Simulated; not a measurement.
# BN (triplet): the correlation ladder at distance B1–N2 = 2.455 Å, 6-31G

Aim: climb from Hartree-Fock through coupled cluster and multireference methods for BN (triplet) at one geometry and basis, and see what each rung misses.

The runs use an electronic-structure code, Gaussian basis; 6-31G, core rule «outside noble gas», up to 2 orbitals frozen.

Plan: UHF; CCSD(T) on ROHF; CCSD(T) on UHF; BCCD(T) on ROHF; CISD; CCSDT(Q) on ROHF; CCSDT(Q) on UHF; CISDTQ; CCSDTQ on ROHF; CCSDTQ on UHF; CASSCF and MRCISD+Q, 4 electrons in 4 orbitals; CASSCF and NEVPT2, 4 electrons in 4 orbitals; CASSCF and MRCISD+Q, 8 electrons in 8 orbitals; CASSCF and MRCISD+Q(relaxed), 8 electrons in 8 orbitals; CASSCF and NEVPT2, 8 electrons in 8 orbitals; Full CI.

12 further runs of the same task are left out: 11 that didn't finish, 1 set aside as unsound or not needed.

**1. The geometry**

The geometry derives from a PBE0/def2-TZVP stationary point (not a proven minimum). One bond is set to the value named and the two fragments are kept rigid.

2 atoms, charge 0, spin multiplicity 3.

Atoms are counted from 1 here; the program's logs count them from 0.

No contacts short enough for the rule that draws bonds.

In the tables R marks a restricted open-shell determinant and U an unrestricted one; 'pair' is the active space of 4 electrons in 4 orbitals; 'valence' is the active space of 8 electrons in 8 orbitals; energies count from the table's Hartree-Fock row.

**2. UHF**

File in.yaml:

```yaml
crystal:
  periodic: [false, false, false]
  atoms:
    - {symbol: B, position_ang: [0.000000, 0.000000, 0.000000]}
    - {symbol: N, position_ang: [0.000000, 0.000000, 2.455000]}
basis:
  gaussian: {orbitals: 6-31G}
magnetization: {spin_polarized: true, initial_magnetization: 2}
hamiltonian: {xc: hf}
output: {orbitals: {seedname: orbitals}}
```

The run is started by

```bash
> dft run in.yaml --threads 1 --pin off --events-out ev --progress --plain --max-ram 2393MiB
```

What it wrote:

```text
Functional definition: HF
  name "HF"
  cite "Fock, Z. Phys. 61, 126 (1930) doi:10.1007/BF01340294"
  parent pbe
  exchange = exact_x
  correlation = 0
258 factors; integrals over basis functions are off by at most 1.6e-4 eV
mean field evaluation 1: about -2143.4208 eV, gradient 1.3e1 eV
mean field evaluation 2: about -2143.4224 eV, gradient 1.3e1 eV
mean field evaluation 4: about -2145.6512 eV, gradient 3.5e0 eV
mean field evaluation 8: about -2146.9771 eV, gradient 4.3e-1 eV
mean field evaluation 16: about -2146.9822 eV, gradient 6.9e-6 eV
mean field evaluation 32: about -2146.9571 eV, gradient 5.1e-1 eV
mean field evaluation 64: about -2146.9818 eV, gradient 1.7e-2 eV
mean field evaluation 96: about -2146.6755 eV, gradient 3.7e0 eV
mean field evaluation 128: about -2146.9822 eV, gradient 3.3e-5 eV
mean field -2146.98218711 eV, -78.9001400993 hartree, gradient 6.8e-6 eV, S^2 2.804637; 4 other end points of the search recorded, 0 dependent functions left out
reference -2146.98218711 eV, -78.9001400993 hartree; 7, 5 occupied and 11, 13 virtual orbitals, 258 factors
Total energy: -2146.98218711 eV, -78.9001400993 hartree
```

Run time: 0.18 s. Hardware: 1 thread of Arm Neoverse V2, shared host.

From the report: ⟨S²⟩ of the determinant 2.805 (pure triplet: 2.00). The determinant is far from a pure spin state, so its energy mixes those of several spin states (harmless only where they are near-degenerate, as at dissociation).

**3. CCSD(T) on ROHF**

File in.yaml:

```yaml
crystal:
  periodic: [false, false, false]
  atoms:
    - {symbol: B, position_ang: [0.000000, 0.000000, 0.000000]}
    - {symbol: N, position_ang: [0.000000, 0.000000, 2.455000]}
basis:
  gaussian: {orbitals: 6-31G}
magnetization: {spin_polarized: false, initial_magnetization: 2}
correlation: {method: ccsd_t, electrons: outside_noble_gas}
output: {forces: true}
```

The command is unchanged.

What it wrote, shortened:

```text
Functional definition: HF
  name "HF"
  cite "Fock, Z. Phys. 61, 126 (1930) doi:10.1007/BF01340294"
  parent pbe
[...]
258 factors; integrals over basis functions are off by at most 1.6e-4 eV
[...]
mean field -2145.23107612 eV, -78.8357879574 hartree, gradient 4.9e-6 eV, S^2 2.000000; 16 other end points of the search recorded, 0 dependent functions left out
[...]
determinant -2145.23107612 eV, -78.8357879574 hartree, with singles and doubles -2149.57318900 eV, -78.9953576626 hartree
determinant -2143.92281559 eV, -78.7877102698 hartree, with singles and doubles -2147.53564263 eV, -78.9204792146 hartree
determinant -2143.22945695 eV, -78.7622298100 hartree, with singles and doubles -2146.12259907 eV, -78.8685508216 hartree
determinant -2143.11285105 eV, -78.7579446220 hartree, with singles and doubles -2146.03944678 eV, -78.8654950313 hartree
[...]
determinant -2145.23107612 eV, -78.8357879574 hartree, with singles and doubles -2149.58215560 eV, -78.9956871792 hartree
unrestricted determinant -2146.98218711 eV, -78.9001400993 hartree, S^2 2.8046
2 core orbitals not correlated: weight in the atoms' cores, before any rotation towards them, 1.000 or more for the frozen orbitals, at most 0.000 for the correlated occupied ones
reference -2145.23107612 eV, -78.8357879574 hartree; 5, 3 occupied and 11, 13 virtual orbitals, 258 factors
second order -2.92695438 eV of doubles, -0.05775633 eV of singles
cycle   1  -4.35107885 eV  change    6.3e-7 eV  update   3.0e-6
[...]
cycle   4  -4.35107886 eV  change   -4.2e-7 eV  update   4.5e-7
perturbative correction -0.12201757 eV, -0.0044840630 hartree
[...]
Total energy: -2149.70417254 eV, -79.0001712191 hartree
Atom 0 at     0.000000     0.000000     0.000000 Å, force     0.000000    -0.000000     1.233616 eV/Å
Atom 1 at     0.000000     0.000000     2.455000 Å, force    -0.000000     0.000000    -1.233616 eV/Å
Dipole moment:     0.000000     0.000000    -0.339362 e Å
```

It took 1.3 s on 1 thread of Arm Neoverse V2, shared host.

From the report: correlation -4.4731 eV; T1 0.079; largest double amplitude 0.27.

**4. CCSD(T) on UHF**

in.yaml, as its differences from that of step 3:

```diff
@@ -7,3 +7,3 @@
   gaussian: {orbitals: 6-31G}
-magnetization: {spin_polarized: false, initial_magnetization: 2}
+magnetization: {spin_polarized: true, initial_magnetization: 2}
 correlation: {method: ccsd_t, electrons: outside_noble_gas}
```

The command is unchanged.

What it wrote, shortened:

```text
Functional definition: HF
  name "HF"
  cite "Fock, Z. Phys. 61, 126 (1930) doi:10.1007/BF01340294"
  parent pbe
[...]
258 factors; integrals over basis functions are off by at most 1.6e-4 eV
[...]
mean field -2146.98218711 eV, -78.9001400993 hartree, gradient 8.3e-6 eV, S^2 2.804637; 15 other end points of the search recorded, 0 dependent functions left out
determinant -2146.98218711 eV, -78.9001400993 hartree, with singles and doubles -2149.54786697 eV, -78.9944270952 hartree
determinant -2146.96024747 eV, -78.8993338327 hartree, with singles and doubles -2149.13461854 eV, -78.9792404957 hartree
determinant -2145.37881130 eV, -78.8412171253 hartree, with singles and doubles -2149.34308955 eV, -78.9869016640 hartree
determinant -2145.08855800 eV, -78.8305505132 hartree, with singles and doubles -2148.18693869 eV, -78.9444139034 hartree
[...]
determinant -2145.16509083 eV, -78.8333630427 hartree, with singles and doubles -2149.56300208 eV, -78.9949833002 hartree
2 core orbitals not correlated: weight in the atoms' cores, before any rotation towards them, 1.000 or more for the frozen orbitals, at most 0.000 for the correlated occupied ones
reference -2146.98218711 eV, -78.9001400993 hartree; 5, 3 occupied and 11, 13 virtual orbitals, 258 factors
second order -1.56288549 eV of doubles, -0.00000000 eV of singles
cycle   1  -2.63809312 eV  change   -4.2e-6 eV  update   5.6e-6
[...]
cycle   8  -2.63809232 eV  change    3.0e-8 eV  update   1.1e-8
perturbative correction -0.07350559 eV, -0.0027012805 hartree
[...]
Total energy: -2149.69378502 eV, -78.9997894845 hartree
Atom 0 at     0.000000     0.000000     0.000000 Å, force     0.000000     0.000000     1.294305 eV/Å
Atom 1 at     0.000000     0.000000     2.455000 Å, force    -0.000000    -0.000000    -1.294305 eV/Å
Dipole moment:     0.000000     0.000000    -0.335265 e Å
```

Wall time 1.4 s (1 thread of Arm Neoverse V2, shared host).

From the report: ⟨S²⟩ of the determinant 2.805 (pure triplet: 2.00); correlation -2.7116 eV; T1 0.068; largest double amplitude 0.21. The determinant is far from a pure spin state, so its energy mixes those of several spin states (harmless only where they are near-degenerate, as at dissociation).

**5. BCCD(T) on ROHF**

File in.yaml:

```yaml
crystal:
  periodic: [false, false, false]
  atoms:
    - {symbol: B, position_ang: [0.000000, 0.000000, 0.000000]}
    - {symbol: N, position_ang: [0.000000, 0.000000, 2.455000]}
basis:
  gaussian: {orbitals: 6-31G}
magnetization: {spin_polarized: false, initial_magnetization: 2}
correlation: {method: bccd_t, electrons: outside_noble_gas}
```

Launched as before.

What it wrote, shortened:

```text
Functional definition: HF
  name "HF"
  cite "Fock, Z. Phys. 61, 126 (1930) doi:10.1007/BF01340294"
  parent pbe
[...]
258 factors; integrals over basis functions are off by at most 1.6e-4 eV
[...]
mean field -2145.23107612 eV, -78.8357879574 hartree, gradient 4.9e-6 eV, S^2 2.000000; 16 other end points of the search recorded, 0 dependent functions left out
[...]
determinant -2145.23107612 eV, -78.8357879574 hartree, with singles and doubles -2149.57318900 eV, -78.9953576626 hartree
determinant -2143.92281559 eV, -78.7877102698 hartree, with singles and doubles -2147.53564263 eV, -78.9204792146 hartree
determinant -2143.22945695 eV, -78.7622298100 hartree, with singles and doubles -2146.12259907 eV, -78.8685508216 hartree
determinant -2143.11285105 eV, -78.7579446220 hartree, with singles and doubles -2146.03944678 eV, -78.8654950313 hartree
[...]
determinant -2144.83168146 eV, -78.8211104745 hartree, with singles and doubles -2149.57551479 eV, -78.9954431339 hartree
determinant -2144.83168146 eV, -78.8211104745 hartree, with singles and doubles -2149.58334096 eV, -78.9957307402 hartree
determinant -2145.23107612 eV, -78.8357879574 hartree, with singles and doubles -2149.58215560 eV, -78.9956871792 hartree
unrestricted determinant -2146.98218711 eV, -78.9001400993 hartree, S^2 2.8046
2 core orbitals not correlated: weight in the atoms' cores, before any rotation towards them, 1.000 or more for the frozen orbitals, at most 0.000 for the correlated occupied ones
reference -2145.23107612 eV, -78.8357879574 hartree; 5, 3 occupied and 11, 13 virtual orbitals, 258 factors
second order -2.92695438 eV of doubles, -0.05775633 eV of singles
cycle   1  -4.37204690 eV  change   -2.1e-2 eV  update   4.2e-2
[...]
cycle  18  -4.36824290 eV  change   -2.2e-7 eV  update   2.1e-6
perturbative correction -0.09260069 eV, -0.0034030125 hartree
Total energy: -2149.69191970 eV, -78.9997209355 hartree
```

It took 1.4 s on 1 thread of Arm Neoverse V2, shared host.

From the report: correlation -4.4608 eV; largest double amplitude 0.21.

**6. CISD**

in.yaml, as its differences from that of step 5:

```diff
@@ -8,2 +8,2 @@
 magnetization: {spin_polarized: false, initial_magnetization: 2}
-correlation: {method: bccd_t, electrons: outside_noble_gas}
+correlation: {active_space: {ras: {orbitals: [3, 2, 11], electrons: 8, max_holes: 2, max_particles: 2}, fixed_orbitals: true}}
```

The command is unchanged.

What it wrote, shortened:

```text
Functional definition: HF
  name "HF"
  cite "Fock, Z. Phys. 61, 126 (1930) doi:10.1007/BF01340294"
  parent pbe
[...]
258 factors; integrals over basis functions are off by at most 1.6e-4 eV
[...]
mean field -2145.23107612 eV, -78.8357879574 hartree, gradient 4.9e-6 eV, S^2 2.000000; 11 other end points of the search recorded, 0 dependent functions left out
reference -2145.23107612 eV, -78.8357879574 hartree; 7, 5 occupied and 11, 13 virtual orbitals, 258 factors
state -2149.18142290 eV, -78.9809605240 hartree
Total energy: -2149.18142290 eV, -78.9809605240 hartree
```

Wall time 0.66 s (1 thread of Arm Neoverse V2, shared host).

From the report: 2,750 determinants.

**7. CCSDT(Q) on ROHF**

in.yaml, as its differences from that of step 6:

```diff
@@ -8,2 +8,2 @@
 magnetization: {spin_polarized: false, initial_magnetization: 2}
-correlation: {active_space: {ras: {orbitals: [3, 2, 11], electrons: 8, max_holes: 2, max_particles: 2}, fixed_orbitals: true}}
+correlation: {method: ccsdt_q, electrons: outside_noble_gas}
```

Launched as before.

What it wrote, shortened:

```text
Functional definition: HF
  name "HF"
  cite "Fock, Z. Phys. 61, 126 (1930) doi:10.1007/BF01340294"
  parent pbe
[...]
404 factors; integrals over basis functions are off by at most 4.3e-8 eV
[...]
mean field -2145.23108836 eV, -78.8357884073 hartree, gradient 4.9e-6 eV, S^2 2.000000; 16 other end points of the search recorded, 0 dependent functions left out
[...]
determinant -2145.23108836 eV, -78.8357884073 hartree, with singles and doubles -2149.57320081 eV, -78.9953580968 hartree
determinant -2143.92286326 eV, -78.7877120219 hartree, with singles and doubles -2147.53571842 eV, -78.9204819998 hartree
determinant -2143.22952028 eV, -78.7622321370 hartree, with singles and doubles -2146.12255642 eV, -78.8685492543 hartree
determinant -2143.11292283 eV, -78.7579472599 hartree, with singles and doubles -2146.03952551 eV, -78.8654979245 hartree
[...]
determinant -2144.83168943 eV, -78.8211107675 hartree, with singles and doubles -2149.57552924 eV, -78.9954436651 hartree
determinant -2144.83168943 eV, -78.8211107675 hartree, with singles and doubles -2149.58335394 eV, -78.9957312172 hartree
determinant -2145.23108836 eV, -78.8357884073 hartree, with singles and doubles -2149.58216762 eV, -78.9956876208 hartree
unrestricted determinant -2146.98220879 eV, -78.9001408963 hartree, S^2 2.8046
2 core orbitals not correlated: weight in the atoms' cores, before any rotation towards them, 1.000 or more for the frozen orbitals, at most 0.000 for the correlated occupied ones
reference -2145.23108836 eV, -78.8357884073 hartree; 5, 3 occupied and 11, 13 virtual orbitals, 404 factors
second order -2.92697455 eV of doubles, -0.05775514 eV of singles
cycle   1  -3.55972271 eV  change   -5.7e-1 eV  update   1.3e-1
[...]
cycle  31  -4.50227900 eV  change    2.9e-7 eV  update   6.7e-7
perturbative correction -0.01200190 eV, -0.0004410616 hartree
Total energy: -2149.74536926 eV, -79.0016851705 hartree
```

Wall time 3.4 s (1 thread of Arm Neoverse V2, shared host).

From the report: correlation -4.5143 eV; T1 0.071; largest double amplitude 0.30.

**8. CCSDT(Q) on UHF**

in.yaml, as its differences from that of step 7:

```diff
@@ -7,3 +7,3 @@
   gaussian: {orbitals: 6-31G}
-magnetization: {spin_polarized: false, initial_magnetization: 2}
+magnetization: {spin_polarized: true, initial_magnetization: 2}
 correlation: {method: ccsdt_q, electrons: outside_noble_gas}
```

Launched as before.

What it wrote, shortened:

```text
Functional definition: HF
  name "HF"
  cite "Fock, Z. Phys. 61, 126 (1930) doi:10.1007/BF01340294"
  parent pbe
[...]
404 factors; integrals over basis functions are off by at most 4.3e-8 eV
[...]
mean field -2146.98220879 eV, -78.9001408963 hartree, gradient 8.3e-6 eV, S^2 2.804639; 15 other end points of the search recorded, 0 dependent functions left out
determinant -2146.98220879 eV, -78.9001408963 hartree, with singles and doubles -2149.54787918 eV, -78.9944275441 hartree
determinant -2146.96026612 eV, -78.8993345180 hartree, with singles and doubles -2149.13464221 eV, -78.9792413655 hartree
determinant -2145.37885716 eV, -78.8412188105 hartree, with singles and doubles -2149.34310151 eV, -78.9869021033 hartree
determinant -2145.08861845 eV, -78.8305527346 hartree, with singles and doubles -2148.18699124 eV, -78.9444158345 hartree
[...]
determinant -2146.96026612 eV, -78.8993345180 hartree, with singles and doubles -2149.14720195 eV, -78.9797029275 hartree
determinant -2145.37885716 eV, -78.8412188105 hartree, with singles and doubles -2149.51749582 eV, -78.9933109762 hartree
determinant -2145.16510948 eV, -78.8333637282 hartree, with singles and doubles -2149.57419526 eV, -78.9953946422 hartree
determinant -2145.16510948 eV, -78.8333637282 hartree, with singles and doubles -2149.56301413 eV, -78.9949837431 hartree
2 core orbitals not correlated: weight in the atoms' cores, before any rotation towards them, 1.000 or more for the frozen orbitals, at most 0.000 for the correlated occupied ones
reference -2146.98220879 eV, -78.9001408963 hartree; 5, 3 occupied and 11, 13 virtual orbitals, 404 factors
second order -1.56288942 eV of doubles, -0.00000000 eV of singles
cycle   1  -2.01072401 eV  change   -4.5e-1 eV  update   7.8e-2
[...]
cycle  34  -2.75773834 eV  change   -5.2e-7 eV  update   4.4e-7
perturbative correction -0.00715332 eV, -0.0002628798 hartree
Total energy: -2149.74710045 eV, -79.0017487906 hartree
```

It took 3 s on 1 thread of Arm Neoverse V2, shared host.

From the report: ⟨S²⟩ of the determinant 2.805 (pure triplet: 2.00); correlation -2.7649 eV; T1 0.081; largest double amplitude 0.25. The determinant is far from a pure spin state, so its energy mixes those of several spin states (harmless only where they are near-degenerate, as at dissociation).

**9. CISDTQ**

File in.yaml:

```yaml
crystal:
  periodic: [false, false, false]
  atoms:
    - {symbol: B, position_ang: [0.000000, 0.000000, 0.000000]}
    - {symbol: N, position_ang: [0.000000, 0.000000, 2.455000]}
basis:
  gaussian: {orbitals: 6-31G}
magnetization: {spin_polarized: false, initial_magnetization: 2}
correlation: {active_space: {ras: {orbitals: [3, 2, 11], electrons: 8, max_holes: 4, max_particles: 4}, fixed_orbitals: true}}
```

Launched as before.

What it wrote, shortened:

```text
Functional definition: HF
  name "HF"
  cite "Fock, Z. Phys. 61, 126 (1930) doi:10.1007/BF01340294"
  parent pbe
[...]
258 factors; integrals over basis functions are off by at most 1.6e-4 eV
[...]
mean field -2145.23107612 eV, -78.8357879574 hartree, gradient 4.9e-6 eV, S^2 2.000000; 11 other end points of the search recorded, 0 dependent functions left out
reference -2145.23107612 eV, -78.8357879574 hartree; 7, 5 occupied and 11, 13 virtual orbitals, 258 factors
state -2149.72558599 eV, -79.0009581488 hartree
Total energy: -2149.72558599 eV, -79.0009581488 hartree
```

It took 2.6 s on 1 thread of Arm Neoverse V2, shared host.

From the report: 142,604 determinants.

**10. CCSDTQ on ROHF**

in.yaml, as its differences from that of step 9:

```diff
@@ -8,2 +8,2 @@
 magnetization: {spin_polarized: false, initial_magnetization: 2}
-correlation: {active_space: {ras: {orbitals: [3, 2, 11], electrons: 8, max_holes: 4, max_particles: 4}, fixed_orbitals: true}}
+correlation: {method: ccsdtq, electrons: outside_noble_gas}
```

Same command.

What it wrote, shortened:

```text
Functional definition: HF
  name "HF"
  cite "Fock, Z. Phys. 61, 126 (1930) doi:10.1007/BF01340294"
  parent pbe
[...]
404 factors; integrals over basis functions are off by at most 4.3e-8 eV
[...]
mean field -2145.23108836 eV, -78.8357884073 hartree, gradient 4.9e-6 eV, S^2 2.000000; 16 other end points of the search recorded, 0 dependent functions left out
[...]
determinant -2145.23108836 eV, -78.8357884073 hartree, with singles and doubles -2149.57320081 eV, -78.9953580968 hartree
determinant -2143.92286326 eV, -78.7877120219 hartree, with singles and doubles -2147.53571842 eV, -78.9204819998 hartree
determinant -2143.22952028 eV, -78.7622321370 hartree, with singles and doubles -2146.12255642 eV, -78.8685492543 hartree
determinant -2143.11292283 eV, -78.7579472599 hartree, with singles and doubles -2146.03952551 eV, -78.8654979245 hartree
[...]
determinant -2144.83168943 eV, -78.8211107675 hartree, with singles and doubles -2149.57552924 eV, -78.9954436651 hartree
determinant -2144.83168943 eV, -78.8211107675 hartree, with singles and doubles -2149.58335394 eV, -78.9957312172 hartree
determinant -2145.23108836 eV, -78.8357884073 hartree, with singles and doubles -2149.58216762 eV, -78.9956876208 hartree
unrestricted determinant -2146.98220879 eV, -78.9001408963 hartree, S^2 2.8046
2 core orbitals not correlated: weight in the atoms' cores, before any rotation towards them, 1.000 or more for the frozen orbitals, at most 0.000 for the correlated occupied ones
reference -2145.23108836 eV, -78.8357884073 hartree; 5, 3 occupied and 11, 13 virtual orbitals, 404 factors
second order -2.92697455 eV of doubles, -0.05775514 eV of singles
cycle   1  -3.55972271 eV  change   -5.7e-1 eV  update   1.3e-1
[...]
cycle  34  -4.51380916 eV  change   -6.9e-7 eV  update   7.4e-7
Total energy: -2149.74489752 eV, -79.0016678344 hartree
```

It took 22 s on 1 thread of Arm Neoverse V2, shared host.

From the report: correlation -4.5138 eV; T1 0.071; largest double amplitude 0.30.

(Continued in part 2 of 2.)
